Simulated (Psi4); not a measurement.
# CH2F2 (difluoromethane): B3LYP/6-31G(d) (Cartesian functions)

What is the vertical electron affinity of CH2F2 (difluoromethane) at B3LYP/6-31G* (Cartesian functions)? 

The calculation is run with Psi4 1.11.

1 further run of the same task is left out (set aside as unsound or not needed).

**The experiment to reproduce.**

From NIST CCCBDB, for the gas: dipole moment 1.97 D.

The results are compared with them further down.

**1. The molecule**

The species is CH2F2 (5 atoms), meant as a singlet with charge 0. SMILES: `FCF`. Geometry: relaxed at PBE0-D4/def2-TZVP.

Bond lengths: F1–C2 1.351 Å, C2–F3 1.351 Å, C2–H4 1.093 Å, C2–H5 1.094 Å. Angles: F1–C2–F3 108.6°, F1–C2–H4 108.8°, F1–C2–H5 108.8°, F3–C2–H4 108.8°, F3–C2–H5 108.8°, H4–C2–H5 113.0°.

**2. Energy and forces at B3LYP/6-31G(d) (Cartesian functions)**

input.dat reads:

```
memory 1600 MB

molecule {
  0 1
  F     -2.02824305     0.36131564     1.31959575
  C      0.01908623    -0.03193637    -0.15552446
  F      2.06074634    -0.33863892     1.34775267
  H     -0.26966392    -1.76292550    -1.24627438
  H      0.31237173     1.63310132    -1.34378425
  units bohr
  symmetry c1
  no_reorient
  no_com
}

set globals {
  basis                6-31G*
  puream               false
  e_convergence        1e-09
  d_convergence        1e-08
  scf_type             pk
  dft_radial_points    99
  dft_spherical_points 590
}

gradient("b3lyp")
```

The run is started by

```sh
$ psi4 -n 1 input.dat output.dat
```

output.dat, cut to the lines that bear on the results:

```text
[...]
  Running in c1 symmetry.
[...]
  Nuclear repulsion =   77.468210557766199
[...]
  Multiplicity = 1
[...]
  Nalpha       = 13
  Nbeta        = 13
[...]
    Number of basis functions: 49
[...]
   @RKS iter   1:  -238.93054175242034   -2.91805e-01   7.15070e-03 DIIS/ADIIS
[...]
   @RKS iter  10:  -238.97299015440768   -6.53699e-13   6.25199e-09 DIIS
[...]
    Orbital Energies [Eh]
    ---------------------
    Doubly Occupied:
       1A    -24.698650     2A    -24.698642     3A    -10.340913
       4A     -1.245772     5A     -1.187603     6A     -0.701203
       7A     -0.544688     8A     -0.538946     9A     -0.533199
      10A     -0.410246    11A     -0.402433    12A     -0.390262
      13A     -0.336587
[...]
  @RKS Final Energy:  -238.97299015440768
   => Energetics <=
    Nuclear Repulsion Energy =             77.4682105577661986
    One-Electron Energy =                -485.0956383979255406
    Two-Electron Energy =                 190.5800461801289032
    DFT Exchange-Correlation Energy =     -21.9256084943772436
    Empirical Dispersion Energy =           0.0000000000000000
    VV10 Nonlocal Energy =                  0.0000000000000000
    Total Energy =                       -238.9729901544076824
[...]
 Multipole Moments:
 ------------------------------------------------------------------------------------
     Multipole            Electronic (a.u.)      Nuclear  (a.u.)        Total (a.u.)
 ------------------------------------------------------------------------------------
 L = 1.  Multiply by 2.5417464519 to convert [e a0] to [Debye]
 Dipole X            :         -0.4485144            0.4497548            0.0012404
 Dipole Y            :          0.0980285           -0.1173519           -0.0193234
 Dipole Z            :        -21.1466443           20.4829304           -0.6637139
 Magnitude           :                                                    0.6639963
[...]
  -Total Gradient:
     Atom            X                  Y                   Z
    ------   -----------------  -----------------  -----------------
       1        0.008091387990    -0.001496900535    -0.003968970798
       2       -0.000029396573     0.000017314333     0.002981270782
       3       -0.008072011783     0.001271430692    -0.004083686310
       4        0.000105624206     0.000697217111     0.002532482435
       5       -0.000095587787    -0.000489241999     0.002532113068
[...]
```

Wall time 11 s (1 thread of Intel Xeon Platinum 8259CL at 2.50GHz (Skylake/Cascade Lake), shared host); peak memory 0.61 GiB.

**3. The doublet anion**

job.py reads:

```python
import psi4

psi4.set_memory(1600000000)
psi4.set_num_threads(1)
psi4.set_output_file('psi4.out', False)

m = psi4.geometry("""
-1 2
F     -1.073300     0.191200     0.698300
C      0.010100    -0.016900    -0.082300
F      1.090500    -0.179200     0.713200
H     -0.142700    -0.932900    -0.659500
H      0.165300     0.864200    -0.711100
symmetry c1
no_reorient
no_com
""")

options = {'basis': '6-31G*', 'reference': 'uks', 'puream': False, 'e_convergence': 1e-09, 'd_convergence': 1e-08, 'scf_type': 'pk', 'dft_radial_points': 99, 'dft_spherical_points': 590, 'maxiter': 100}
psi4.set_options(options)

energy_value, wavefunction = psi4.gradient("b3lyp", return_wfn=True)
psi4.oeprop(wavefunction, "MULLIKEN_CHARGES", "WIBERG_LOWDIN_INDICES", "QUADRUPOLE", title="B3LYP")
print('gradient / Eh bohr^-1')
print(energy_value.np.round(6))
print(f'energy = {wavefunction.energy():.10f} Eh')
```

The run is started by

```sh
$ python job.py
```

psi4.out, cut to the lines that bear on the results:

```text
[...]
  Running in c1 symmetry.
[...]
  Nuclear repulsion =   77.468210530799936
[...]
  Multiplicity = 2
[...]
  Nalpha       = 14
  Nbeta        = 13
[...]
    Number of basis functions: 49
[...]
   @UKS iter   1:  -238.56085439674160    7.78819e-02   1.26270e-02 ADIIS/DIIS
[...]
   @UKS iter  13:  -238.77285765666375   -8.04334e-12   9.66918e-09 DIIS
[...]
   @S^2 Observed:                7.526833394E-01
[...]
  @UKS Final Energy:  -238.77285765666375
   => Energetics <=
    Nuclear Repulsion Energy =             77.4682105307999365
    One-Electron Energy =                -491.6507938717292063
    Two-Electron Energy =                 197.5814655426232207
    DFT Exchange-Correlation Energy =     -22.1717398583576824
    Empirical Dispersion Energy =           0.0000000000000000
    VV10 Nonlocal Energy =                  0.0000000000000000
    Total Energy =                       -238.7728576566637457
[...]
  -Total Gradient:
     Atom            X                  Y                   Z
    ------   -----------------  -----------------  -----------------
       1        0.026210007913    -0.005113609727    -0.021704276532
       2       -0.000017126747     0.000134103885     0.005728400691
       3       -0.026120892258     0.003846365582    -0.022060012008
       4        0.009620199534     0.056914548057     0.017404880591
       5       -0.009692171370    -0.055781600357     0.020623792449
[...]
 Multipole Moments:
 ------------------------------------------------------------------------------------
     Multipole            Electronic (a.u.)      Nuclear  (a.u.)        Total (a.u.)
 ------------------------------------------------------------------------------------
 L = 1.  Multiply by 2.5417464519 to convert [e a0] to [Debye]
 Dipole X            :         -0.4695122            0.4497548           -0.0197574
 Dipole Y            :          0.1562445           -0.1173520            0.0388925
 Dipole Z            :        -20.0726687           20.4829304            0.4102617
 Magnitude           :                                                    0.4125744
 L = 2.  Multiply by 1.3450342976 to convert [e a0^2] to [Debye ang]
 Quadrupole XX       :        -91.3786868           75.4164886          -15.9621982
 Quadrupole XY       :         11.3763597          -11.8942888           -0.5179291
[...]
```

Standard output:

```text
gradient / Eh bohr^-1
[[ 2.6210e-02 -5.1140e-03 -2.1704e-02]
 [-1.7000e-05  1.3400e-04  5.7280e-03]
 [-2.6121e-02  3.8460e-03 -2.2060e-02]
 [ 9.6200e-03  5.6915e-02  1.7405e-02]
 [-9.6920e-03 -5.5782e-02  2.0624e-02]]
energy = -238.7728576567 Eh
```

It took 20 s on 1 thread of Intel Xeon Platinum 8259CL at 2.50GHz (Skylake/Cascade Lake), shared host; peak memory 0.6 GiB.

**4. Outcome**

At B3LYP/6-31G* (Cartesian functions):

| quantity | value |
| --- | --- |
| singlet CH2F2: total energy | -238.97299 Eh |
| singlet CH2F2: dipole moment | 1.69 D |
| singlet CH2F2: HOMO energy | -9.16 eV |
| singlet CH2F2: LUMO energy | 2.94 eV |
| singlet CH2F2: HOMO–LUMO gap | 12.10 eV |
| singlet CH2F2: largest force on an atom | 0.470 eV/Å |
| doublet anion: total energy | -238.77286 Eh |
| doublet anion: HOMO energy (highest over α and β) | 8.07 eV |
| doublet anion: LUMO energy (lowest over α and β) | 10.86 eV |
| doublet anion: ⟨S²⟩ | 0.753 |
| doublet anion: largest force on an atom | 3.100 eV/Å |
| vertical electron affinity (to the doublet anion) | -5.446 eV |

In words: The anion lies 5.45 eV (126 kcal/mol) above the neutral: the electron isn't bound at this level, and such a value depends on the basis. Without diffuse functions anions come out too high. The largest force (singlet CH2F2) is 0.47 eV/Å: the shape isn't a stationary point for this species at this level. At B3LYP/6-31G*: Experiment gives 1.97 D for the dipole moment (NIST CCCBDB), so the computed value is 0.28 D (14 %) too low. Mulliken charges (doublet anion) run from -0.42 on H5 to +0.54 on C2; they depend strongly on the basis. The HOMO (doublet anion) lies at positive energy, 8.07 eV; only total energies tell whether the electron is bound.
